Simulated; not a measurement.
# NO (doublet): trial inputs and their diagnosis at distance N1–O2 = 1.140 Å

2 inputs are run for NO (doublet) as typed; the log has to tell whether the result can be used and what must change.

Program: an electronic-structure code, Gaussian basis. Level of theory: the settings change from run to run. These are calculated values, not measurements.

### Step 1. What is computed

The geometry derives from a PBE0/def2-TZVP stationary point (not a proven minimum). One bond is set to the value named and the two fragments are kept rigid.

2 atoms, charge 0, spin multiplicity 2.

Atoms are counted from 1 here; the program's logs count them from 0.

Bond lengths: N1–O2 1.140 Å.

### Step 2. Attempt 1

Input file in.yaml:

```yaml
crystal:
  periodic: [false, false, false]
  atoms:
    - {symbol: N, position_ang: [0.000000, 0.000000, 0.000000]}
    - {symbol: O, position_ang: [0.000000, 0.000000, 1.139769]}
basis:
  gaussian: {orbitals: cc-pVDZ}
magnetization: {spin_polarized: false, initial_magnetization: 1}
correlation: {active_space: {ras: {orbitals: [7, 1, 20], electrons: 12, max_holes: 2, max_particles: 2}, fixed_orbitals: true}}
```

Launch:

```console
dft run in.yaml --threads 1 --pin off --events-out ev --progress --plain --max-ram 2393MiB
```

Standard output:

```text
Functional definition: HF
  name "HF"
  cite "Fock, Z. Phys. 61, 126 (1930) doi:10.1007/BF01340294"
  parent pbe
  exchange = exact_x
  correlation = 0
267 factors; integrals over basis functions are off by at most 1.1e-3 eV
mean field evaluation 1: about -3516.6628 eV, gradient 1.6e1 eV
mean field evaluation 2: about -3516.6664 eV, gradient 1.6e1 eV
mean field evaluation 4: about -3517.1701 eV, gradient 4.1e0 eV
mean field evaluation 8: about -3517.2075 eV, gradient 2.3e-1 eV
mean field evaluation 16: about -3517.2085 eV, gradient 6.7e-2 eV
mean field -3517.20854506 eV, -129.2550299815 hartree, gradient 5.5e-6 eV, S^2 0.750000; 2 other end points of the search recorded, 0 dependent functions left out
reference -3517.20854506 eV, -129.2550299815 hartree; 8, 7 occupied and 20, 21 virtual orbitals, 267 factors
Error: 12 electrons in 28 orbitals form no window around the highest filled level of the reference
```

Run time: 0.12 s. Hardware: 1 thread of Arm Neoverse V2, shared host.

What is wrong: The run stopped with an error. The electron count of the restricted space is wrong. Fix: count the correlated electrons again.

### Step 3. Attempt 2

Input file in.yaml:

```yaml
crystal:
  periodic: [false, false, false]
  atoms:
    - {symbol: N, position_ang: [0.000000, 0.000000, 0.000000]}
    - {symbol: O, position_ang: [0.000000, 0.000000, 1.139769]}
basis:
  gaussian: {orbitals: 6-31G}
magnetization: {spin_polarized: false, initial_magnetization: 1}
correlation: {method: mp2, frozen_orbitals: {"N": 20}}
output: {forces: true}
```

Launched as before.

Standard output:

```text
Functional definition: HF
  name "HF"
  cite "Fock, Z. Phys. 61, 126 (1930) doi:10.1007/BF01340294"
  parent pbe
  exchange = exact_x
  correlation = 0
Error: "frozen_orbitals" has no count for O
```

It took 0.03 s on 1 thread of Arm Neoverse V2, shared host.

What is wrong: The run was refused. The frozen-orbital counts are incomplete or too large. Fix: leave frozen_orbitals out, or give each element a count that its core has.

### Step 4. How the runs ended

```csv
attempt,level,ended,cause,time
1,CISD/cc-pVDZ,stopped by an error,the electron count of the restricted space is wrong,0.12 s
2,MP2 on ROHF/6-31G,refused,the frozen-orbital counts are incomplete or too large,0.03 s
```

1 stopped by an error, 1 refused.
